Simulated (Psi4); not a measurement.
**B3LYP/6-31G(d) (Cartesian functions) run of SiH3Cl (chlorosilane)**

Aim: the energy change on altering one bond length of SiH3Cl (chlorosilane) at B3LYP/6-31G* (Cartesian functions), from 2 runs. 

The results are computed with Psi4 1.11.

**The experiment to reproduce.**

NIST CCCBDB quotes, for the gas: dipole moment 1.31 D.

The results are compared with them further down.

### Step 1. The molecule

The species is SiH3Cl (5 atoms), meant as a singlet with charge 0. SMILES: `[SiH3]Cl`. Geometry: relaxed at PBE0-D4/def2-TZVP.

Bond lengths: Si1–Cl2 2.054 Å, Si1–H3 1.481 Å, Si1–H4 1.481 Å, Si1–H5 1.481 Å. Angles: Cl2–Si1–H3 108.5°, Cl2–Si1–H4 108.5°, Cl2–Si1–H5 108.5°, H3–Si1–H4 110.4°, H3–Si1–H5 110.4°, H4–Si1–H5 110.4°.

### Step 2. Energy and gradient at B3LYP/6-31G(d) (Cartesian functions)

job.py

```python
import psi4

psi4.set_memory(1600000000)
psi4.set_num_threads(1)
psi4.set_output_file('clh3si.out', False)

mol = psi4.geometry("""
Si
Cl 1 2.053528
H 1 1.480811 2 108.52006
H 1 1.480713 3 110.40053 2 118.82183
H 1 1.480741 4 110.40279 3 -122.35535
units angstrom
symmetry c1
no_reorient
no_com
""")

psi4.set_options({
    'basis': '6-31G*',
    'reference': 'rks',
    'puream': False,
    'e_convergence': 1e-09,
    'd_convergence': 1e-08,
    'scf_type': 'pk',
    'dft_radial_points': 99,
    'dft_spherical_points': 590,
})

result, w = psi4.gradient('b3lyp', return_wfn=True)
psi4.oeprop(w, 'LOWDIN_CHARGES', 'DIPOLE', 'WIBERG_LOWDIN_INDICES')
print('gradient / Eh bohr^-1')
print(result.np.round(6))
print(f'energy = {w.energy():.10f} Eh')
for k, v in sorted(psi4.core.scalar_variables().items()):
    print(f'{k:45s} {v:18.10f}')
```

Launch:

```console
$ python job.py
```

clh3si.out:

```text
Psi4 1.11 release

gradient() will perform analytic gradient computation.

   => Loading Basis Set <=

    Name: 6-31G*
    Role: ORBITAL
    Keyword: BASIS

         ---------------------------------------------------------
                                   SCF
                              RKS Reference
                        1 Threads,   1525 MiB Core
         ---------------------------------------------------------

  ==> Geometry <==

    Molecular point group: c1
    Full point group: C1

    Geometry (in Angstrom), charge = 0, multiplicity = 1:

       Center              X                  Y                   Z               Mass
    ------------   -----------------  -----------------  -----------------  -----------------
         SI           0.000000030631    -0.000002902319    -1.066969529724    27.976926534650
         CL           0.000000030631    -0.000002902319     0.986558470276    34.968852682000
         H            0.000000030631     1.404120604809    -1.537329386059     1.007825032230
         H           -1.215919351394    -0.701939110170    -1.537433773733     1.007825032230
         H            1.215917407621    -0.702000224364    -1.537435895425     1.007825032230

  Running in c1 symmetry.

  Rotational constants: A =      2.82833  B =      0.22178  C =      0.22178 [cm^-1]
  Rotational constants: A =  84791.29882  B =   6648.76071  C =   6648.74146 [MHz]
  Nuclear repulsion =   86.337215321906783

  Charge       = 0
  Multiplicity = 1
  Electrons    = 34
  Nalpha       = 17
  Nbeta        = 17

  ==> Algorithm <==

  SCF Algorithm Type is PK.
  DIIS enabled.
  MOM disabled.
  Fractional occupation disabled.
  Guess Type is SAD.
  Energy threshold   = 1.00e-09
  Density threshold  = 1.00e-08
  Integral threshold = 1.00e-12

  ==> Primary Basis <==

  Basis Set: 6-31G*
    Blend: 6-31G*
    Number of shells: 22
    Number of basis functions: 44
    Number of Cartesian functions: 44
    Spherical Harmonics?: false
    Max angular momentum: 2

  ==> DFT Potential <==

   => LibXC <=

    Version 7.1.2

   => Composite Functional: B3LYP <=

    B3LYP Hyb-GGA Exchange-Correlation Functional

    Deriv               =              1
    GGA                 =           TRUE
    Meta                =          FALSE

    Exchange Hybrid     =           TRUE
    MP2 Hybrid          =          FALSE

   => Exchange Functionals <=

    0.0800   Slater exchange
    0.7200         Becke 88

   => Exact (HF) Exchange <=

    0.2000               HF

   => Correlation Functionals <=

    0.1900   Vosko, Wilk & Nusair (VWN5_RPA)
    0.8100   Lee, Yang & Parr

   => LibXC Density Thresholds  <==

    XC_HYB_GGA_XC_B3LYP:  1.00E-15

   => Molecular Quadrature <=

    Radial Scheme          =       TREUTLER
    Pruning Scheme         =           NONE
    Nuclear Scheme         =       TREUTLER

    Blocking Scheme        =         OCTREE
    BS radius alpha        =              1
    Pruning alpha          =              1
    Radial Points          =             99
    Spherical Points       =            590
    Total Points           =         277604
    Total Blocks           =           2062
    Max Points             =            256
    Max Functions          =             44
    Weights Tolerance      =       1.00E-15

  ==> Integral Setup <==

  Using in-core PK algorithm.
   Calculation information:
      Number of atoms:                   5
      Number of AO shells:              22
      Number of primitives:             66
      Number of atomic orbitals:        44
      Number of basis functions:        44

      Integral cutoff                 1.00e-12
      Number of threads:                 1

  Performing in-core PK
  Using 981090 doubles for integral storage.
  We computed 31175 shell quartets total.
  Whereas there are 32131 unique shell quartets.

  ==> DiskJK: Disk-Based J/K Matrices <==

    J tasked:                  Yes
    K tasked:                  Yes
    wK tasked:                  No
    Memory [MiB]:              835
    Schwarz Cutoff:          1E-12

  Cached 100.0% of DFT collocation blocks in 0.302 [GiB].

  Minimum eigenvalue in the overlap matrix is 9.5669493430E-03.
  Reciprocal condition number of the overlap matrix is 1.8363474722E-03.
    Using symmetric orthogonalization.

  ==> Pre-Iterations <==

  SCF Guess: Superposition of Atomic Densities via on-the-fly atomic UHF (no occupation information).

   -------------------------
    Irrep   Nso     Nmo
   -------------------------
     A         44      44
   -------------------------
    Total      44      44
   -------------------------

  ==> Iterations <==

                        Total Energy        Delta E     RMS |[F,P]|

   @RKS iter SAD:  -751.26428524234439   -7.51264e+02   0.00000e+00
   @RKS iter   1:  -751.50062003165465   -2.36335e-01   4.82418e-03 DIIS/ADIIS
   @RKS iter   2:  -751.51612746315652   -1.55074e-02   3.62962e-03 DIIS/ADIIS
   @RKS iter   3:  -751.53059445690303   -1.44670e-02   4.24000e-04 DIIS/ADIIS
   @RKS iter   4:  -751.53081430855434   -2.19852e-04   1.28064e-04 DIIS/ADIIS
   @RKS iter   5:  -751.53083446728988   -2.01587e-05   2.22585e-05 DIIS
   @RKS iter   6:  -751.53083502014852   -5.52859e-07   2.63374e-06 DIIS
   @RKS iter   7:  -751.53083502850882   -8.36030e-09   3.86139e-07 DIIS
   @RKS iter   8:  -751.53083502872607   -2.17256e-10   3.21498e-08 DIIS
   @RKS iter   9:  -751.53083502872630   -2.27374e-13   1.12813e-09 DIIS
  Energy and wave function converged.

  ==> Post-Iterations <==

   Electrons on quadrature grid:
      Ntotal   =   33.9999999590 ; deviation = -4.097e-08

    Orbital Energies [Eh]
    ---------------------

    Doubly Occupied:

       1A   -101.538604     2A    -66.173135     3A     -9.458007
       4A     -7.219424     5A     -7.213010     6A     -7.213010
       7A     -5.323872     8A     -3.684419     9A     -3.680927
      10A     -3.680927    11A     -0.831299    12A     -0.555417
      13A     -0.396405    14A     -0.389716    15A     -0.389708
      16A     -0.318368    17A     -0.318363

    Virtual:

      18A     -0.009026    19A      0.059170    20A      0.059183
      21A      0.090479    22A      0.185733    23A      0.211214
      24A      0.211216    25A      0.224100    26A      0.401221
      27A      0.460102    28A      0.460108    29A      0.534423
      30A      0.534426    31A      0.579143    32A      0.653049
      33A      0.653052    34A      0.704563    35A      0.865857
      36A      0.865858    37A      0.941166    38A      0.941174
      39A      0.974443    40A      1.130838    41A      1.130898
      42A      1.300229    43A      2.864989    44A      4.256367

    Final Occupation by Irrep:
              A
    DOCC [    17 ]
    NA   [    17 ]
    NB   [    17 ]

  @RKS Final Energy:  -751.53083502872630

   => Energetics <=

    Nuclear Repulsion Energy =             86.3372153219067826
    One-Electron Energy =               -1210.1281191356326872
    Two-Electron Energy =                 412.7926477753800896
    DFT Exchange-Correlation Energy =     -40.5325789903805642
    Empirical Dispersion Energy =           0.0000000000000000
    VV10 Nonlocal Energy =                  0.0000000000000000
    Total Energy =                       -751.5308350287263011

Computation Completed

Properties will be evaluated at   0.000000,   0.000000,   0.000000 [a0]

Properties computed using the SCF density matrix

 Multipole Moments:

 ------------------------------------------------------------------------------------
     Multipole            Electronic (a.u.)      Nuclear  (a.u.)        Total (a.u.)
 ------------------------------------------------------------------------------------

 L = 1.  Multiply by 2.5417464519 to convert [e a0] to [Debye]
 Dipole X            :         -0.0000005           -0.0000018           -0.0000024
 Dipole Y            :         -0.0002628            0.0001725           -0.0000903
 Dipole Z            :          4.5892814           -5.2501854           -0.6609040
 Magnitude           :                                                    0.6609040

 ------------------------------------------------------------------------------------

	total time  =          6 seconds =       0.10 minutes

         ------------------------------------------------------------
                                   SCF GRAD
         ------------------------------------------------------------

  ==> Geometry <==

    Molecular point group: c1
    Full point group: C1

    Geometry (in Angstrom), charge = 0, multiplicity = 1:

       Center              X                  Y                   Z               Mass
    ------------   -----------------  -----------------  -----------------  -----------------
         SI           0.000000030631    -0.000002902319    -1.066969529724    27.976926534650
         CL           0.000000030631    -0.000002902319     0.986558470276    34.968852682000
         H            0.000000030631     1.404120604809    -1.537329386059     1.007825032230
         H           -1.215919351394    -0.701939110170    -1.537433773733     1.007825032230
         H            1.215917407621    -0.702000224364    -1.537435895425     1.007825032230

  Nuclear repulsion =   86.337215321906783

  ==> Basis Set <==

  Basis Set: 6-31G*
    Blend: 6-31G*
    Number of shells: 22
    Number of basis functions: 44
    Number of Cartesian functions: 44
    Spherical Harmonics?: false
    Max angular momentum: 2

  ==> DirectJKGrad: Integral-Direct SCF Gradients <==

    Gradient:                    1
    J tasked:                  Yes
    K tasked:                  Yes
    wK tasked:                  No
    Integrals threads:           1
    Schwarz Cutoff:          1E-12

  ==> DFT Potential <==

   => LibXC <=

    Version 7.1.2

   => Composite Functional: B3LYP <=

    B3LYP Hyb-GGA Exchange-Correlation Functional

    Deriv               =              1
    GGA                 =           TRUE
    Meta                =          FALSE

    Exchange Hybrid     =           TRUE
    MP2 Hybrid          =          FALSE

   => Exchange Functionals <=

    0.0800   Slater exchange
    0.7200         Becke 88

   => Exact (HF) Exchange <=

    0.2000               HF

   => Correlation Functionals <=

    0.1900   Vosko, Wilk & Nusair (VWN5_RPA)
    0.8100   Lee, Yang & Parr

   => LibXC Density Thresholds  <==

    XC_HYB_GGA_XC_B3LYP:  1.00E-15

   => Molecular Quadrature <=

    Radial Scheme          =       TREUTLER
    Pruning Scheme         =           NONE
    Nuclear Scheme         =       TREUTLER

    Blocking Scheme        =         OCTREE
    BS radius alpha        =              1
    Pruning alpha          =              1
    Radial Points          =             99
    Spherical Points       =            590
    Total Points           =         277604
    Total Blocks           =           2062
    Max Points             =            256
    Max Functions          =             44
    Weights Tolerance      =       1.00E-15

  -Total Gradient:
     Atom            X                  Y                   Z
    ------   -----------------  -----------------  -----------------
       1       -0.000006573675    -0.000034692573     0.007325230705
       2       -0.000000038846     0.000003277913    -0.009334370817
       3       -0.000001332488    -0.000216364956     0.000666342858
       4        0.000216419315     0.000126831992     0.000673437754
       5       -0.000208517257     0.000120558489     0.000670642155

	total time  =          2 seconds =       0.03 minutes

Properties will be evaluated at   0.000000,   0.000000,   0.000000 [a0]
OEProp: No title given, name of density matrix used for the following properties is 'SCF density'

 Multipole Moments:

 ------------------------------------------------------------------------------------
     Multipole            Electronic (a.u.)      Nuclear  (a.u.)        Total (a.u.)
 ------------------------------------------------------------------------------------

 L = 1.  Multiply by 2.5417464519 to convert [e a0] to [Debye]
 Dipole X            :         -0.0000005           -0.0000018           -0.0000024
 Dipole Y            :         -0.0002628            0.0001725           -0.0000903
 Dipole Z            :          4.5892814           -5.2501854           -0.6609040
 Magnitude           :                                                    0.6609040

 ------------------------------------------------------------------------------------
  Lowdin Charges: (a.u.)
   Center  Symbol    Alpha    Beta     Spin     Total
       1    SI     6.87316  6.87316  0.00000  0.25368
       2    CL     8.59524  8.59524  0.00000 -0.19048
       3     H     0.50872  0.50872  0.00000 -0.01745
       4     H     0.51144  0.51144  0.00000 -0.02288
       5     H     0.51144  0.51144  0.00000 -0.02288

  Total alpha = 17.00000, Total beta = 17.00000, Total charge = -0.00000

  Wiberg Bond Indices using Orthogonal Lowdin Orbitals:

  Irrep: 1 Size: 5 x 5

                 1                   2                   3                   4                   5

    1     0.00000000000000     1.17747270301986     0.94936053072706     0.94786216115764     0.94785995515726
    2     1.17747270301986     0.00000000000000     0.03629226284811     0.03650249364248     0.03650367670512
    3     0.94936053072706     0.03629226284811     0.00000000000000     0.01231435435246     0.01231435776069
    4     0.94786216115764     0.03650249364248     0.01231435435246     0.00000000000000     0.01352338415507
    5     0.94785995515726     0.03650367670512     0.01231435776069     0.01352338415507     0.00000000000000

  Atomic Valences:

 #  #
 Irrep: 1
      1:    4.022555350061816
      2:    1.286771136215571
      3:    1.010281505688326
      4:    1.010202393307643
      5:    1.010201373778139
```

On the terminal:

```text
gradient / Eh bohr^-1
[[-7.000e-06 -3.500e-05  7.325e-03]
 [-0.000e+00  3.000e-06 -9.334e-03]
 [-1.000e-06 -2.160e-04  6.660e-04]
 [ 2.160e-04  1.270e-04  6.730e-04]
 [-2.090e-04  1.210e-04  6.710e-04]]
energy = -751.5308350287 Eh
CURRENT ENERGY                                   -751.5308350287
CURRENT REFERENCE ENERGY                         -751.5308350287
DD SOLVATION ENERGY                                 0.0000000000
DFT FUNCTIONAL TOTAL ENERGY                      -751.5308350287
DFT TOTAL ENERGY                                 -751.5308350287
DFT VV10 ENERGY                                     0.0000000000
DFT XC ENERGY                                     -40.5325789904
GRID ELECTRONS ALPHA                               16.9999999795
GRID ELECTRONS BETA                                16.9999999795
GRID ELECTRONS TOTAL                               33.9999999590
NUCLEAR REPULSION ENERGY                           86.3372153219
ONE-ELECTRON ENERGY                             -1210.1281191356
PCM POLARIZATION ENERGY                             0.0000000000
PE ENERGY                                           0.0000000000
SCF ITERATION ENERGY                             -751.5308350287
SCF ITERATIONS                                      9.0000000000
SCF TOTAL ENERGY                                 -751.5308350287
TWO-ELECTRON ENERGY                               412.7926477754
XC GRID RADIAL POINTS                              99.0000000000
XC GRID SPHERICAL POINTS                          590.0000000000
XC GRID TOTAL POINTS                           277604.0000000000
```

Wall time 9.9 s (1 thread of Intel Xeon Platinum 8259CL at 2.50GHz (Skylake/Cascade Lake), shared host); peak memory 0.54 GiB.

[end of part 1 of 2]
